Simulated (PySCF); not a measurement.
PySCF input (MN15/def2-TZVPD):

```python
from pyscf import gto, scf, dft

mol = gto.M(
    atom='''
    C    -0.52121597    0.09785177    0.02418323
    O     0.77519218   -0.14553262   -0.03596714
    H    -1.01292923    0.00621803    1.05553155
    H    -0.86240922    1.14299440   -0.30004212
    H    -1.19890323   -0.57206207   -0.61285166
    ''',
    basis='def2-tzvpd',
    charge=-1,
    spin=0,
    verbose=4,
)

mf = dft.RKS(mol, xc='mn15').density_fit(auxbasis='def2-universal-jkfit')
mf.grids.level = 4
mf.conv_tol = 1e-9
mf.max_cycle = 100
mf.max_memory = 1500
mf.kernel()
if not mf.converged:
    mf = mf.newton()
    mf.kernel(mf.make_rdm1())
mf.analyze()
```

Output:

```
PySCF version 2.14.0

[INPUT] verbose = 4
[INPUT] num. atoms = 5
[INPUT] num. electrons = 18
[INPUT] charge = -1
[INPUT] spin (= nelec alpha-beta = 2S) = 0
[INPUT] symmetry False subgroup None
[INPUT] Mole.unit = angstrom
[INPUT] Symbol           X                Y                Z      unit          X                Y                Z       unit  Magmom
[INPUT]  1 C     -0.521215970000   0.097851770000   0.024183230000 AA   -0.984955435050   0.184913046104   0.045699681507 Bohr   0.0
[INPUT]  2 O      0.775192180000  -0.145532620000  -0.035967140000 AA    1.464900914105  -0.275016793990  -0.067968044084 Bohr   0.0
[INPUT]  3 H     -1.012929230000   0.006218030000   1.055531550000 AA   -1.914158828267   0.011750373734   1.994665545338 Bohr   0.0
[INPUT]  4 H     -0.862409220000   1.142994400000  -0.300042120000 AA   -1.629717233100   2.159946377912  -0.566997432634 Bohr   0.0
[INPUT]  5 H     -1.198903230000  -0.572062070000  -0.612851660000 AA   -2.265598754556  -1.081040638552  -1.158121792385 Bohr   0.0

nuclear repulsion = 34.4871913191526
number of shells = 42
number of NR pGTOs = 140
number of NR cGTOs = 104
basis = def2-tzvpd
ecp = {}

******** <class 'pyscf.df.df_jk.DFRKS'> ********
method = DFRKS
initial guess = minao
damping factor = 0
level_shift factor = 0
DIIS = <class 'pyscf.scf.diis.CDIIS'>
diis_start_cycle = 1
diis_space = 8
diis_damp = 0
SCF conv_tol = 1e-09
SCF conv_tol_grad = None
SCF max_cycles = 100
direct_scf = False
XC library pyscf.dft.libxc version 7.1.2
    S. Lehtola, C. Steigemann, M. J. T. Oliveira, and M. A. L. Marques,  SoftwareX 7, 1–5 (2018)
XC functionals = mn15
    H. S. Yu, X. He, S. L. Li, and D. G. Truhlar,  Chem. Sci. 7, 5032–5051 (2016)
    H. S. Yu, X. He, S. L. Li, and D. G. Truhlar,  Chem. Sci. 7, 5032–5051 (2016)
radial grids:
    Treutler-Ahlrichs [JCP 102, 346 (1995); DOI:10.1063/1.469408] (M4) radial grids

becke partition: Becke, JCP 88, 2547 (1988); DOI:10.1063/1.454033
pruning grids: <function nwchem_prune>
grids dens level: 4
symmetrized grids: False
atomic radii adjust function: <function treutler_atomic_radii_adjust>
small_rho_cutoff = 0
Set gradient conv threshold to 3.16228e-05
Initial guess from minao.
tot grids = 103992
******** <class 'pyscf.df.df.DF'> ********
auxbasis = def2-universal-jkfit
init E= -114.946106730542
  HOMO = -0.32178697368689  LUMO = 0.031902465510246  gap/eV = 9.62438
cycle= 1 E= -114.808799075536  delta_E= 0.137  |g|= 0.996  |ddm|= 1.56

WARN: HOMO 0.240905094238156 == LUMO 0.240905162056923

cycle= 2 E= -112.483022795266  delta_E= 2.33  |g|= 2.76  |ddm|=  257
  HOMO = -0.0416533936552028  LUMO = 0.186599884235907  gap/eV = 6.21109
cycle= 3 E= -114.995818688974  delta_E= -2.51  |g|= 0.28  |ddm|=  257
  HOMO = 0.00505309924403834  LUMO = 0.20883900444948  gap/eV = 5.54530
cycle= 4 E= -115.018631500985  delta_E= -0.0228  |g|= 0.0541  |ddm|= 0.349
  HOMO = -0.00231690968902079  LUMO = 0.210987768018256  gap/eV = 5.80432
cycle= 5 E= -115.019148003348  delta_E= -0.000517  |g|= 0.0278  |ddm|= 0.19
  HOMO = -0.00256462494997973  LUMO = 0.211162017002902  gap/eV = 5.81580
cycle= 6 E= -115.019312051799  delta_E= -0.000164  |g|= 0.00907  |ddm|= 0.092
  HOMO = -0.00461108426942725  LUMO = 0.209918401976719  gap/eV = 5.83764
cycle= 7 E= -115.019333845686  delta_E= -2.18e-05  |g|= 0.00197  |ddm|= 0.0574
  HOMO = -0.00519703815819724  LUMO = 0.209409534647342  gap/eV = 5.83974
cycle= 8 E= -115.019335135348  delta_E= -1.29e-06  |g|= 0.000478  |ddm|= 0.0359
  HOMO = -0.00531974527295751  LUMO = 0.209331856988864  gap/eV = 5.84097
cycle= 9 E= -115.019335209264  delta_E= -7.39e-08  |g|= 5.61e-05  |ddm|= 0.00758
  HOMO = -0.00533637627223066  LUMO = 0.20931508082953  gap/eV = 5.84096
cycle= 10 E= -115.019335211976  delta_E= -2.71e-09  |g|= 1.8e-05  |ddm|= 0.00161
  HOMO = -0.00533434338087288  LUMO = 0.20931403574777  gap/eV = 5.84088
cycle= 11 E= -115.019335212237  delta_E= -2.61e-10  |g|= 5e-06  |ddm|= 0.000295
  HOMO = -0.00533344991916501  LUMO = 0.209313601355714  gap/eV = 5.84084
Extra cycle  E= -115.019335212261  delta_E= -2.37e-11  |g|= 2.87e-06  |ddm|= 8.45e-05
converged SCF energy = -115.019335212261
**** SCF Summaries ****
Total Energy =                        -115.019335212260899
Nuclear Repulsion Energy =              34.487191319152622
One-electron Energy =                 -229.828640478833222
Two-electron Energy =                   80.322113947419695
Two-electron Coulomb Energy =           95.491053342408080
DFT Exchange-Correlation Energy =      -15.168939394988378
HOMO-LUMO gap [eV] =                     5.840843770295453
**** MO energy ****
MO #1   energy= -18.4770344434292  occ= 2
MO #2   energy= -9.85332134348526  occ= 2
MO #3   energy= -0.725940838346563 occ= 2
MO #4   energy= -0.430884139547892 occ= 2
MO #5   energy= -0.219557355010814 occ= 2
MO #6   energy= -0.219557163884387 occ= 2
MO #7   energy= -0.165634651470995 occ= 2
MO #8   energy= -0.00533348973247807 occ= 2
MO #9   energy= -0.00533344991916501 occ= 2
MO #10  energy= 0.209313601355714  occ= 0
MO #11  energy= 0.260652317457635  occ= 0
MO #12  energy= 0.265906537426821  occ= 0
MO #13  energy= 0.265906601494203  occ= 0
MO #14  energy= 0.312597664558543  occ= 0
MO #15  energy= 0.320496284216453  occ= 0
MO #16  energy= 0.320496347116564  occ= 0
MO #17  energy= 0.357820646878296  occ= 0
MO #18  energy= 0.357820743471538  occ= 0
MO #19  energy= 0.418661777915371  occ= 0
MO #20  energy= 0.443688771159152  occ= 0
MO #21  energy= 0.474590079777198  occ= 0
MO #22  energy= 0.474590288724327  occ= 0
MO #23  energy= 0.504847729627103  occ= 0
MO #24  energy= 0.504847813949375  occ= 0
MO #25  energy= 0.516034874350209  occ= 0
MO #26  energy= 0.5206007031998    occ= 0
MO #27  energy= 0.533440490076411  occ= 0
MO #28  energy= 0.533440887174405  occ= 0
MO #29  energy= 0.553483663740451  occ= 0
MO #30  energy= 0.59188990627846   occ= 0
MO #31  energy= 0.60575488456018   occ= 0
MO #32  energy= 0.605755124643064  occ= 0
MO #33  energy= 0.690414151106371  occ= 0
MO #34  energy= 0.720191819843622  occ= 0
MO #35  energy= 0.720191933271233  occ= 0
MO #36  energy= 0.7927778850475    occ= 0
MO #37  energy= 0.792778052758498  occ= 0
MO #38  energy= 0.846752375871753  occ= 0
MO #39  energy= 0.846752896827856  occ= 0
MO #40  energy= 0.859461588071317  occ= 0
MO #41  energy= 0.901117685645076  occ= 0
MO #42  energy= 0.912344458865063  occ= 0
MO #43  energy= 0.930143274250987  occ= 0
MO #44  energy= 0.930143443711172  occ= 0
MO #45  energy= 1.12126507614872   occ= 0
MO #46  energy= 1.15991663306821   occ= 0
MO #47  energy= 1.15991751623885   occ= 0
MO #48  energy= 1.28079939217437   occ= 0
MO #49  energy= 1.28080029505633   occ= 0
MO #50  energy= 1.3477428157699    occ= 0
MO #51  energy= 1.34819882895166   occ= 0
MO #52  energy= 1.34819889043905   occ= 0
MO #53  energy= 1.49521019143531   occ= 0
MO #54  energy= 1.85480833148724   occ= 0
MO #55  energy= 1.87086654039674   occ= 0
MO #56  energy= 1.87086682069116   occ= 0
MO #57  energy= 1.98725349877484   occ= 0
MO #58  energy= 1.98725386840457   occ= 0
MO #59  energy= 2.02244086019907   occ= 0
MO #60  energy= 2.15906868454471   occ= 0
MO #61  energy= 2.15906905684463   occ= 0
MO #62  energy= 2.20872857825048   occ= 0
MO #63  energy= 2.32967682786009   occ= 0
MO #64  energy= 2.33199932439209   occ= 0
MO #65  energy= 2.33199947697695   occ= 0
MO #66  energy= 2.52788235588418   occ= 0
MO #67  energy= 2.64586027339455   occ= 0
MO #68  energy= 2.64586104890937   occ= 0
MO #69  energy= 2.67306526695841   occ= 0
MO #70  energy= 2.75351595620143   occ= 0
MO #71  energy= 2.75351702635602   occ= 0
MO #72  energy= 2.81624837210154   occ= 0
MO #73  energy= 2.816248643677     occ= 0
MO #74  energy= 3.12399870276171   occ= 0
MO #75  energy= 3.23033381947469   occ= 0
MO #76  energy= 3.23033432808995   occ= 0
MO #77  energy= 3.32502267567544   occ= 0
MO #78  energy= 3.34964820525938   occ= 0
MO #79  energy= 3.3496487099312    occ= 0
MO #80  energy= 3.35148529097607   occ= 0
MO #81  energy= 3.53244135475411   occ= 0
MO #82  energy= 3.681150539902     occ= 0
MO #83  energy= 3.68115085915736   occ= 0
MO #84  energy= 3.77526875365028   occ= 0
MO #85  energy= 3.82013681124892   occ= 0
MO #86  energy= 3.82013695395674   occ= 0
MO #87  energy= 4.27846905506002   occ= 0
MO #88  energy= 4.27847180712589   occ= 0
MO #89  energy= 4.4062944272633    occ= 0
MO #90  energy= 4.76397244822596   occ= 0
MO #91  energy= 5.40654743676429   occ= 0
MO #92  energy= 5.42852027743884   occ= 0
MO #93  energy= 5.64631776004768   occ= 0
MO #94  energy= 5.64631834142516   occ= 0
MO #95  energy= 6.10047431249739   occ= 0
MO #96  energy= 6.10047491310009   occ= 0
MO #97  energy= 6.29106981917346   occ= 0
MO #98  energy= 6.67617801051848   occ= 0
MO #99  energy= 6.67618020621114   occ= 0
MO #100 energy= 6.94396456922076   occ= 0
MO #101 energy= 6.94396551837364   occ= 0
MO #102 energy= 7.26052424723763   occ= 0
MO #103 energy= 21.8917173973163   occ= 0
MO #104 energy= 42.4055293604369   occ= 0
 ** Mulliken pop on meta-lowdin orthogonal AOs  **
 ** Mulliken pop  **
pop of  0 C 1s            1.99977
pop of  0 C 2s            0.97181
pop of  0 C 3s            0.00621
pop of  0 C 4s            0.00122
pop of  0 C 5s            0.00050
pop of  0 C 6s            0.00018
pop of  0 C 2px           0.89372
pop of  0 C 2py           1.05234
pop of  0 C 2pz           1.05778
pop of  0 C 3px           0.00783
pop of  0 C 3py           0.00214
pop of  0 C 3pz           0.00194
pop of  0 C 4px           0.00090
pop of  0 C 4py           0.00107
pop of  0 C 4pz           0.00107
pop of  0 C 3dxy          0.00856
pop of  0 C 3dyz          0.00088
pop of  0 C 3dz^2         0.00059
pop of  0 C 3dxz          0.00917
pop of  0 C 3dx2-y2       0.00212
pop of  0 C 4dxy          0.00258
pop of  0 C 4dyz          0.00035
pop of  0 C 4dz^2         0.00028
pop of  0 C 4dxz          0.00268
pop of  0 C 4dx2-y2       0.00087
pop of  0 C 5dxy          0.00733
pop of  0 C 5dyz          0.00036
pop of  0 C 5dz^2         0.00112
pop of  0 C 5dxz          0.00854
pop of  0 C 5dx2-y2       0.00231
pop of  0 C 4f-3          0.00040
pop of  0 C 4f-2          0.00027
pop of  0 C 4f-1          0.00007
pop of  0 C 4f+0          0.00033
pop of  0 C 4f+1          0.00067
pop of  0 C 4f+2          0.00017
pop of  0 C 4f+3          0.00064
pop of  1 O 1s            1.99984
pop of  1 O 2s            1.72546
pop of  1 O 3s            0.01329
pop of  1 O 4s            0.00128
pop of  1 O 5s            0.00025
pop of  1 O 6s            0.00012
pop of  1 O 2px           1.40861
pop of  1 O 2py           1.82043
pop of  1 O 2pz           1.83455
pop of  1 O 3px           0.00314
pop of  1 O 3py           0.01455
pop of  1 O 3pz           0.01495
pop of  1 O 4px           0.00054
pop of  1 O 4py           0.00024
pop of  1 O 4pz           0.00023
pop of  1 O 5px           0.00058
pop of  1 O 5py           0.00058
pop of  1 O 5pz           0.00058
pop of  1 O 3dxy          0.00159
pop of  1 O 3dyz          0.00009
pop of  1 O 3dz^2         0.00161
pop of  1 O 3dxz          0.00106
pop of  1 O 3dx2-y2       0.00432
pop of  1 O 4dxy          0.00030
pop of  1 O 4dyz          0.00002
pop of  1 O 4dz^2         0.00021
pop of  1 O 4dxz          0.00026
pop of  1 O 4dx2-y2       0.00055
pop of  1 O 5dxy          0.00120
pop of  1 O 5dyz          0.00003
pop of  1 O 5dz^2         0.00004
pop of  1 O 5dxz          0.00134
pop of  1 O 5dx2-y2       0.00023
pop of  1 O 4f-3          0.00018
pop of  1 O 4f-2          0.00002
pop of  1 O 4f-1          0.00001
pop of  1 O 4f+0          0.00005
pop of  1 O 4f+1          0.00016
pop of  1 O 4f+2          0.00008
pop of  1 O 4f+3          0.00024
pop of  2 H 1s            1.01888
pop of  2 H 2s            0.00326
pop of  2 H 3s            0.00216
pop of  2 H 2px           0.00153
pop of  2 H 2py           0.00061
pop of  2 H 2pz           0.00022
pop of  2 H 3px           0.00314
pop of  2 H 3py           0.00012
pop of  2 H 3pz           0.00287
pop of  3 H 1s            1.01888
pop of  3 H 2s            0.00326
pop of  3 H 3s            0.00216
pop of  3 H 2px           0.00147
pop of  3 H 2py           0.00034
pop of  3 H 2pz           0.00055
pop of  3 H 3px           0.00250
pop of  3 H 3py           0.00331
pop of  3 H 3pz           0.00033
pop of  4 H 1s            1.01888
pop of  4 H 2s            0.00326
pop of  4 H 3s            0.00216
pop of  4 H 2px           0.00157
pop of  4 H 2py           0.00036
pop of  4 H 2pz           0.00042
pop of  4 H 3px           0.00409
pop of  4 H 3py           0.00099
pop of  4 H 3pz           0.00105
 ** Mulliken atomic charges  **
charge of    0C =     -0.04876
charge of    1O =     -0.85285
charge of    2H =     -0.03280
charge of    3H =     -0.03280
charge of    4H =     -0.03280

WARN: System has nonzero charge -1; the dipole moment is origin-dependent.
Location of origin: [0. 0. 0.]

Dipole moment(X, Y, Z, Debye): -2.02224,  0.37965,  0.09383
```
